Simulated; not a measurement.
# P₂HF (singlet): correlated methods under varied settings at a displaced geometry (v1), part 2 of 2

Gaussian basis; the settings change from run to run.

### 7 CCSD/cc-pVDZ

The input, in.yaml:

```yaml
crystal:
  periodic: [false, false, false]
  atoms:
    - {symbol: F, position_ang: [-0.016813, -0.599735, 1.542107]}
    - {symbol: P, position_ang: [-0.017647, 0.587473, 0.475204]}
    - {symbol: P, position_ang: [0.030317, -0.252795, -1.361255]}
    - {symbol: H, position_ang: [-0.072459, 1.019676, -1.838630]}
basis:
  gaussian: {orbitals: cc-pVDZ}
magnetization: {spin_polarized: true, initial_magnetization: 0}
hamiltonian: {xc: {name: B3LYP}}
correlation: {method: ccsd, electrons: outside_noble_gas}
```

On the command line:

```console
dft run in.yaml --threads 1 --pin off --events-out ev --progress --plain --max-ram 2393MiB
```

The log of the run:

```text
Functional definition: B3LYP
  name "B3LYP"
  cite "Stephens, Devlin, Chabalowski & Frisch, J. Phys. Chem. 98, 11623 (1994) doi:10.1021/j100096a001"
  cite "Becke, Phys. Rev. A 38, 3098 (1988) doi:10.1103/PhysRevA.38.3098"
  cite "Lee, Yang & Parr, Phys. Rev. B 37, 785 (1988) doi:10.1103/PhysRevB.37.785"
  cite "Vosko, Wilk & Nusair, Can. J. Phys. 58, 1200 (1980) doi:10.1139/p80-159"
  parameter a0 = 0.2
  parameter ax = 0.72
  parameter ac = 0.81
  exchange = (1 - a0 - ax)*slater_x + ax*b88_x + a0*exact_x
  correlation = (1 - ac)*vwn_rpa_c + ac*lyp_c
558 factors; integrals over basis functions are off by at most 9.3e-4 eV
mean field evaluation 1: about -21309.8801 eV, gradient 1.9e1 eV
mean field evaluation 2: about -21309.9910 eV, gradient 1.9e1 eV
mean field evaluation 4: about -21311.2742 eV, gradient 3.4e0 eV
mean field evaluation 8: about -21311.3580 eV, gradient 5.3e-1 eV
mean field evaluation 16: about -21311.3598 eV, gradient 1.0e-5 eV
mean field -21311.35977205 eV, -783.1780262643 hartree, gradient 2.4e-6 eV, S^2 0.000000; 2 other end points of the search recorded, 0 dependent functions left out
11 core orbitals not correlated: weight in the atoms' cores, before any rotation towards them, 1.000 or more for the frozen orbitals, at most 0.000 for the correlated occupied ones
reference -21264.77953661 eV, -781.4662341852 hartree; 9, 9 occupied and 35, 35 virtual orbitals, 558 factors
second order -11.91620178 eV of doubles, -0.37145451 eV of singles
cycle   1  -11.97662728 eV  change    2.9e-1 eV  update   1.1e-1
cycle   2  -12.36189649 eV  change   -3.9e-1 eV  update   5.2e-2
cycle   3  -12.47949718 eV  change   -1.2e-1 eV  update   1.6e-2
cycle   4  -12.48959950 eV  change   -1.0e-2 eV  update   6.0e-3
cycle   5  -12.48875981 eV  change    8.4e-4 eV  update   2.1e-3
cycle   6  -12.48910778 eV  change   -3.5e-4 eV  update   8.3e-4
cycle   7  -12.48911079 eV  change   -3.0e-6 eV  update   3.1e-4
cycle   8  -12.48917874 eV  change   -6.8e-5 eV  update   1.3e-4
cycle   9  -12.48922999 eV  change   -5.1e-5 eV  update   4.8e-5
cycle  10  -12.48922717 eV  change    2.8e-6 eV  update   1.4e-5
Total energy: -21277.26876379 eV, -781.9252048184 hartree
```

Wall time 9 s (1 thread of Intel Xeon at 2.50GHz, shared host).

From the report: ⟨S²⟩ of the determinant 0.000 (pure singlet: 0.00); correlation -12.4892 eV; T1 0.011; largest double amplitude 0.15. The orbitals are Kohn-Sham ones, so correlation energy and T1 don't compare with those on Hartree-Fock orbitals.

### 8 CCSD(T) on UHF/cc-pVDZ

in.yaml: that of step 7 with these lines changed.

```diff
@@ -10,3 +10,2 @@
 magnetization: {spin_polarized: true, initial_magnetization: 0}
-hamiltonian: {xc: {name: B3LYP}}
-correlation: {method: ccsd, electrons: outside_noble_gas}
+correlation: {method: ccsd_t, electrons: outside_noble_gas, diis_vectors: 4}
```

The command is unchanged.

The log of the run:

```text
Functional definition: HF
  name "HF"
  cite "Fock, Z. Phys. 61, 126 (1930) doi:10.1007/BF01340294"
  parent pbe
  exchange = exact_x
  correlation = 0
558 factors; integrals over basis functions are off by at most 9.3e-4 eV
mean field evaluation 1: about -21264.0068 eV, gradient 1.6e1 eV
mean field evaluation 2: about -21264.0471 eV, gradient 1.6e1 eV
mean field evaluation 4: about -21265.3133 eV, gradient 1.5e0 eV
mean field evaluation 8: about -21265.3452 eV, gradient 1.4e-1 eV
mean field evaluation 16: about -21265.4266 eV, gradient 6.2e-1 eV
mean field evaluation 32: about -21265.3421 eV, gradient 4.6e-1 eV
mean field evaluation 64: about -21260.9631 eV, gradient 8.6e0 eV
mean field evaluation 96: about -21261.4523 eV, gradient 5.1e-1 eV
mean field evaluation 128: about -21262.5995 eV, gradient 3.5e-1 eV
mean field evaluation 160: about -21262.5011 eV, gradient 1.1e0 eV
mean field evaluation 192: about -21263.1677 eV, gradient 4.0e0 eV
mean field evaluation 224: about -21262.6257 eV, gradient 1.0e-2 eV
mean field evaluation 256: about -21262.6257 eV, gradient 2.2e-3 eV
mean field -21265.48515731 eV, -781.4921652675 hartree, gradient 1.2e-6 eV, S^2 0.423079; 5 other end points of the search recorded, 0 dependent functions left out
determinant -21265.48515731 eV, -781.4921652675 hartree, with singles and doubles -21277.37710984 eV, -781.9291864623 hartree
determinant -21262.62571556 eV, -781.3870827214 hartree, with singles and doubles -21274.23943794 eV, -781.8138791467 hartree
determinant -21265.34556560 eV, -781.4870353670 hartree, with singles and doubles -21277.42385133 eV, -781.9309041804 hartree
11 core orbitals not correlated: weight in the atoms' cores, before any rotation towards them, 1.000 or more for the frozen orbitals, at most 0.000 for the correlated occupied ones
reference -21265.48515731 eV, -781.4921652675 hartree; 9, 9 occupied and 35, 35 virtual orbitals, 558 factors
second order -10.72013531 eV of doubles, -0.00000000 eV of singles
cycle   1  -11.89422947 eV  change   -2.3e-3 eV  update   6.1e-3
cycle   2  -11.89632621 eV  change   -2.1e-3 eV  update   3.9e-3
cycle   3  -11.89889960 eV  change   -2.6e-3 eV  update   2.7e-3
cycle   4  -11.90019179 eV  change   -1.3e-3 eV  update   1.4e-3
cycle   5  -11.90530402 eV  change   -5.1e-3 eV  update   8.6e-4
cycle   6  -11.90674720 eV  change   -1.4e-3 eV  update   3.5e-4
cycle   7  -11.90742394 eV  change   -6.8e-4 eV  update   1.5e-4
cycle   8  -11.90733479 eV  change    8.9e-5 eV  update   6.4e-5
cycle   9  -11.90734532 eV  change   -1.1e-5 eV  update   3.3e-5
cycle  10  -11.90731800 eV  change    2.7e-5 eV  update   1.5e-5
cycle  11  -11.90732439 eV  change   -6.4e-6 eV  update   8.8e-6
cycle  12  -11.90733722 eV  change   -1.3e-5 eV  update   4.3e-6
cycle  13  -11.90734464 eV  change   -7.4e-6 eV  update   2.2e-6
perturbative correction -0.40716425 eV, -0.0149630103 hartree
Total energy: -21277.79966620 eV, -781.9447151222 hartree
```

Run time: 21 s. Hardware: 1 thread of Intel Xeon at 2.50GHz, shared host.

From the report: ⟨S²⟩ of the determinant 0.423 (pure singlet: 0.00); correlation -12.3145 eV; T1 0.058; largest double amplitude 0.13.

### 9 BCCD on RHF/def2-SVP

in.yaml: that of step 8 with these lines changed.

```diff
@@ -8,4 +8,5 @@
 basis:
-  gaussian: {orbitals: cc-pVDZ}
-magnetization: {spin_polarized: true, initial_magnetization: 0}
-correlation: {method: ccsd_t, electrons: outside_noble_gas, diis_vectors: 4}
+  gaussian: {orbitals: def2-SVP}
+magnetization: {spin_polarized: false}
+hamiltonian: {pseudopotentials: {relativity: none}}
+correlation: {method: bccd, electrons: valence}
```

The command is unchanged.

The log of the run:

```text
Functional definition: HF
  name "HF"
  cite "Fock, Z. Phys. 61, 126 (1930) doi:10.1007/BF01340294"
  parent pbe
  exchange = exact_x
  correlation = 0
501 factors; integrals over basis functions are off by at most 9.5e-4 eV
mean field evaluation 1: about -21255.7723 eV, gradient 2.3e1 eV
mean field evaluation 2: about -21255.7953 eV, gradient 2.3e1 eV
mean field evaluation 4: about -21257.0895 eV, gradient 2.2e0 eV
mean field evaluation 8: about -21257.1188 eV, gradient 1.9e-1 eV
mean field evaluation 16: about -21255.7724 eV, gradient 2.3e1 eV
mean field evaluation 32: about -21236.6542 eV, gradient 3.1e1 eV
mean field -21257.11917185 eV, -781.1847209725 hartree, gradient 8.0e-7 eV, S^2 0.000000; 1 other end points of the search recorded, 0 dependent functions left out; unrestricted orbitals would lower it
11 core orbitals not correlated: weight in the atoms' cores, before any rotation towards them, 1.000 or more for the frozen orbitals, at most 0.000 for the correlated occupied ones
reference -21257.11917185 eV, -781.1847209725 hartree; 9, 9 occupied and 35, 35 virtual orbitals, 501 factors
second order -11.21566093 eV of doubles, -0.00000000 eV of singles
cycle   1  -11.55599568 eV  change   -3.4e-1 eV  update   9.9e-2
cycle   2  -11.88137225 eV  change   -3.3e-1 eV  update   3.7e-2
cycle   3  -11.97559885 eV  change   -9.4e-2 eV  update   2.1e-2
cycle   4  -11.97090318 eV  change    4.7e-3 eV  update   5.5e-3
cycle   5  -11.96739719 eV  change    3.5e-3 eV  update   2.2e-3
cycle   6  -11.96721405 eV  change    1.8e-4 eV  update   8.6e-4
cycle   7  -11.96715014 eV  change    6.4e-5 eV  update   2.7e-4
cycle   8  -11.96701615 eV  change    1.3e-4 eV  update   9.8e-5
cycle   9  -11.96703614 eV  change   -2.0e-5 eV  update   4.1e-5
cycle  10  -11.96704012 eV  change   -4.0e-6 eV  update   1.4e-5
Total energy: -21269.08621196 eV, -781.6245015853 hartree
```

Wall time 3.6 s (1 thread of Intel Xeon at 2.50GHz, shared host).

From the report: correlation -11.9670 eV; largest double amplitude 0.16.

### 10 BCCD(T)/cc-pVDZ

in.yaml: that of step 9 with these lines changed.

```diff
@@ -8,5 +8,5 @@
 basis:
-  gaussian: {orbitals: def2-SVP}
-magnetization: {spin_polarized: false}
-hamiltonian: {pseudopotentials: {relativity: none}}
-correlation: {method: bccd, electrons: valence}
+  gaussian: {orbitals: cc-pVDZ}
+magnetization: {spin_polarized: true, initial_magnetization: 0}
+hamiltonian: {xc: {name: PBE}}
+correlation: {method: bccd_t, electrons: valence}
```

Same command.

The log of the run:

```text
Functional definition: PBE
  name "PBE"
  cite "Perdew, Burke & Ernzerhof, Phys. Rev. Lett. 77, 3865 (1996) doi:10.1103/PhysRevLett.77.3865"
  parent pbe
  parameter kappa = 0.804
  parameter beta = 0.06672455060314922
  exchange = pbe_x(kappa = kappa, mu = beta*pi^2/3)
  correlation = pbe_c(beta = beta)
558 factors; integrals over basis functions are off by at most 9.3e-4 eV
mean field evaluation 1: about -21297.8360 eV, gradient 1.9e1 eV
mean field evaluation 2: about -21297.8350 eV, gradient 1.9e1 eV
mean field evaluation 4: about -21298.6834 eV, gradient 9.3e0 eV
mean field evaluation 8: about -21299.3855 eV, gradient 1.4e-1 eV
mean field evaluation 16: about -21299.3856 eV, gradient 7.5e-6 eV
mean field -21299.38557891 eV, -782.7379827830 hartree, gradient 8.9e-7 eV, S^2 0.000000; 0 other end points of the search recorded, 0 dependent functions left out
11 core orbitals not correlated: weight in the atoms' cores, before any rotation towards them, 1.000 or more for the frozen orbitals, at most 0.000 for the correlated occupied ones
reference -21264.42885020 eV, -781.4533466973 hartree; 9, 9 occupied and 35, 35 virtual orbitals, 558 factors
second order -12.13975532 eV of doubles, -0.61617178 eV of singles
cycle   1  -12.24873306 eV  change    4.8e-1 eV  update   1.3e-1
cycle   2  -12.65666392 eV  change   -4.1e-1 eV  update   6.6e-2
cycle   3  -12.78604820 eV  change   -1.3e-1 eV  update   1.7e-2
cycle   4  -12.80642349 eV  change   -2.0e-2 eV  update   7.6e-3
cycle   5  -12.80606248 eV  change    3.6e-4 eV  update   3.0e-3
cycle   6  -12.80602345 eV  change    3.9e-5 eV  update   1.4e-3
cycle   7  -12.80571470 eV  change    3.1e-4 eV  update   4.3e-4
cycle   8  -12.80576010 eV  change   -4.5e-5 eV  update   2.0e-4
cycle   9  -12.80584158 eV  change   -8.1e-5 eV  update   6.8e-5
cycle  10  -12.80583126 eV  change    1.0e-5 eV  update   2.0e-5
perturbative correction -0.44808250 eV, -0.0164667280 hartree
Total energy: -21277.68276395 eV, -781.9404190439 hartree
```

Wall time 10 s (1 thread of Intel Xeon at 2.50GHz, shared host).

From the report: ⟨S²⟩ of the determinant 0.000 (pure singlet: 0.00); correlation -13.2539 eV; largest double amplitude 0.15.

### 11 All runs side by side

 † marks a result that the program doubts.

```
                                     level         correlated  functions  energy (eV)   time
BCCD on UHF/STO-3G (beside a point charge)  outside noble gas         24  -21021.4379  4.4 s
                       CCSD on RHF/cc-pVDZ  outside noble gas         55  -21277.4237  6.5 s
                                CISD/6-31G  outside noble gas         37  -21267.1167  4.5 s
                        MP2 on UHF/cc-pVDZ            valence         55  -21276.2053    4 s
           MRCISD+Q(relaxed)(4,2)/STO-3G †  outside noble gas         24  -21021.4729  1.4 s
          CCSD/cc-pVDZ (on B3LYP orbitals)  outside noble gas         55  -21277.2688    9 s
                    CCSD(T) on UHF/cc-pVDZ  outside noble gas         55  -21277.7997   21 s
                      BCCD on RHF/def2-SVP            valence         55  -21269.0862  3.6 s
         BCCD(T)/cc-pVDZ (on PBE orbitals)            valence         55  -21277.6828   10 s
```

### 12 Outcome

What follows sums up all 2 parts.

| quantity | value |
| --- | --- |
| runs | 9 |
| quickest | MRCISD+Q(relaxed)(4,2)/STO-3G †, 1.4 s |
| slowest | CCSD(T) on UHF/cc-pVDZ, 21 s |

What this shows: Total energies in different bases, with other cores or another treatment of relativity can't be set against each other. CCSD(T) on UHF/cc-pVDZ took 15 times as long as MRCISD+Q(relaxed)(4,2)/STO-3G †; the jobs differ in more than the method.
